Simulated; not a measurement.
For rock-salt SrSe, PBEsol (PAW) gives:

| Property | Result |
|---|---|
| equilibrium lattice constant a | 6.196 Å |
| bulk modulus | 45.4 GPa |
| cohesive energy | 4.49 eV/atom |
| band gap at the measured cell | 2.08 eV |
| formation enthalpy | -2.078 eV/atom |

Problem. What does HSE06 (PAW) give for the same quantities?

Solution. 
- lattice constant a: 6.271 Å (rises by 1.2 %)
- bulk modulus: 43.8 GPa (decreases by 3.5 %)
- cohesive energy: 4.24 eV/atom (shrinks by 0.25 eV/atom)
- band gap at the measured cell: 3.05 eV (increases by 0.97 eV)
- formation enthalpy: -2.264 eV/atom (moves by -0.186 eV/atom)

For comparison: lattice constant a 6.234 Å (measured, room temperature, no zero-point or thermal correction; as tabulated in Lucero et al. (2012), arXiv:1111.4515); formation enthalpy -1.999 eV/atom (measured, 298 K, copied from a table, unchecked, not corrected to a static lattice; as tabulated in the CRC Handbook).

Changes are worked out from the printed values.

Unless a cell is named, each level is at its own relaxed cell (PBEsol 29.73, HSE06 30.82 Å³/atom).

Levels without +SOC have no spin–orbit coupling; where heavier elements are present it shifts gaps, mostly down, and can invert bands. Density-functional gaps are differences of (generalised) Kohn–Sham levels.

The program's density-functional and Hartree–Fock values are scalar-relativistic unless marked +SOC, with PAW data made under PBE.
